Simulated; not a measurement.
**Computed properties of SiNi3**

SiNi₃:
```yaml
crystal:
  lattice:
    - [3.42803, 0.00000, 0.00000]
    - [0.00000, 3.42803, 0.00000]
    - [0.00000, 0.00000, 3.42803]
  atoms:
    - { symbol: Si, position: [0.00000, 0.00000, 0.00000] }
    - { symbol: Ni, position: [0.00000, 0.50000, 0.50000] }
    - { symbol: Ni, position: [0.50000, 0.00000, 0.50000] }
    - { symbol: Ni, position: [0.50000, 0.50000, 0.00000] }
```

Space group Pm-3m (No. 221), Cu3Au type; conventional cell a = 3.4280 Å, b = 3.4280 Å, c = 3.4280 Å, α = 90.00°, β = 90.00°, γ = 90.00°.

Method: DFT-LDA with PAW potentials. The cell and atoms are relaxed at this level. Other levels are named where they apply.

### Cell and energy

```json
{
 "volume_per_atom": "10.07 Å³",
 "density": "8.42 g/cm³",
 "Formation energy from the elements (no fitted shifts)": "-0.55 eV/atom"
}
```

### Electronic structure

```json
{
 "electronic_character": "metallic (no gap)",
 "Density of states at the Fermi level": "0.48 states/eV per atom (mean over ±0.08 eV)"
}
```

### Mechanics

```json
{
 "Bulk modulus (Birch–Murnaghan fit)": "259 GPa",
 "Pressure derivative B′": "4.7",
 "Elastic constants (relaxed ions, GPa)": "C11 = 385, C12 = 196, C44 = 155",
 "mechanical_stability": "stable (all eigenvalues of C positive)",
 "hill_bulk_and_shear_moduli": "259 and 127 GPa",
 "Young's modulus": "327 GPa",
 "Poisson's ratio": "0.29",
 "debye_temperature_from_the_elastic_constants": "597 K"
}
```

### Phonons

```json
{
  "highest_zone_centre_frequency": "345 cm⁻¹",
  "zone_centre_stability": "no imaginary mode at Γ"
}
```

Measured values beside these (the calculation is for a static lattice, so differences also hold thermal and zero-point effects unless the basis says static lattice):

| quantity | measured | LDA | basis and source |
|---|---|---|---|
| a (Å) | 3.510 | 3.428 | temperature not stated; as given in Metallic Nickel Silicides: Experiments and Theory for NiSi and First Principles Calculations for Other Phases, arXiv:1602.05840 |

The LDA relaxation kept the symmetry of its start. No spin polarisation was allowed. As this level gives no gap, shear constants depend on the k-mesh and smearing (Fermi–Dirac, 0.1 eV here). As this level gives no gap, phonon frequencies hold no LO–TO term and depend on the k-mesh and smearing (Fermi–Dirac, 0.1 eV here). The references are the lowest solids computed at this level, not always the standard phases.

Potentials: the later of the program's two PAW sets.
